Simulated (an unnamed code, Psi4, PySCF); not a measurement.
System: dimethyl thioether, C2H6S, charge 0, multiplicity 1. SMILES: CSC
Geometry: optimised at B3LYP-D3(BJ)/def2-TZVP (unnamed code).

B3LYP/6-31G* beside other levels, property by property. Conventions: no spin-orbit coupling; dispersion terms only where a functional's name holds one; open shells spin-unrestricted; atomisation electronic, to ground-state atoms; six Cartesian d functions in 6-31G* and its kin unless marked 5d; non-relativistic; 6-311+G** with 5d, 6d on Na to Ar in the unnamed code; valence correlation only. CBS(X,Y): correlation extrapolated as X^-3; Hartree-Fock from the larger set. The bracket is a focal-point correction in the basis named. First-principles rows: single points at B3LYP-D3(BJ) geometries (unnamed code), with unscaled harmonic terms from B3LYP/6-31G* at its own minima, enthalpies of formation by atomisation with measured atoms.

Measured values: Active Thermochemical Tables 1.112 (ions: stationary electron), as tabulated in the package chemicals; G2/97 table in ASE (Curtiss et al.); G2/97 table in ASE (Curtiss et al.); NIST CCCBDB, as tabulated in the package chemicals; they hold spin-orbit and core effects, anharmonicity. Coupled cluster (unnamed code) is a level with limits of its own, used here on species with T1 under 0.025 (0.045 for open shells) and stable references: (a) RI-MP2/CBS(aug-cc-pV(T+d)Z,aug-cc-pV(Q+d)Z)+[CCSD(T)-MP2]/aug-cc-pV(T+d)Z; (b) RI-MP2/CBS(cc-pV(T+d)Z,cc-pV(Q+d)Z)+[CCSD(T)-MP2]/cc-pV(T+d)Z.

| property | B3LYP/6-31G* (unnamed code) | BP86/def2-SVP (PySCF) | B3LYP/6-311+G** (unnamed code) | wB97X-D/6-31G* (Psi4) | to compare with |
|---|---|---|---|---|---|
| atomisation energy (kcal/mol) | 762.0 | 785.1 | 756.8 | 767.1 | 768.7 coupled cluster (a) |
| C-S bond dissociation enthalpy at 298 K, to [CH3] (CH3) + C[S] (CH3S) (kcal/mol) | 67.4 | 70.9 | 64.5 | 72.7 | 73.7 measured |
| enthalpy of formation at 298 K (kcal/mol) | -2.7 | -25.7 | 2.6 | -7.7 | -8.9 measured |
| size of the dipole moment (D) | 1.72 | 1.50 | 1.68 | 1.78 | 1.50 measured |
| C-H bond dissociation enthalpy at 298 K, to [CH2]SC + H atom (kcal/mol) | 94.5 | 91.8 | 92.0 | 95.6 | 94.5 coupled cluster (b) |
| proton affinity at S (heteroatom site), enthalpy at 298 K, to C[SH+]C (kcal/mol) | 196.8 | 198.1 | 197.0 | 197.5 | 198.7 coupled cluster (b) |

As the rows show:
- atomisation energy: B3LYP/6-31G* lies 6.7 kcal/mol below coupled cluster.
- C-S bond dissociation enthalpy at 298 K, to [CH3] (CH3) + C[S] (CH3S): B3LYP/6-31G* lies 6.3 kcal/mol below the measured value.
- enthalpy of formation at 298 K: B3LYP/6-31G* lies 6.2 kcal/mol above the measured value.
- size of the dipole moment: B3LYP/6-31G* lies 0.22 D above the measured value.
- C-H bond dissociation enthalpy at 298 K, to [CH2]SC + H atom: B3LYP/6-31G* equals coupled cluster.
- proton affinity at S (heteroatom site), enthalpy at 298 K, to C[SH+]C: B3LYP/6-31G* lies 1.9 kcal/mol below coupled cluster.

The properties are those with a value to compare with, at most eight drawn at random. No case is left out for the size of its miss. Left out are saddle points of the reference geometry, anions that the best level run finds unbound, excited spin states, species near biochemistry, cases with under five habitual levels, runs that failed or whose electronic state is in doubt, and table entries that another table contradicts.
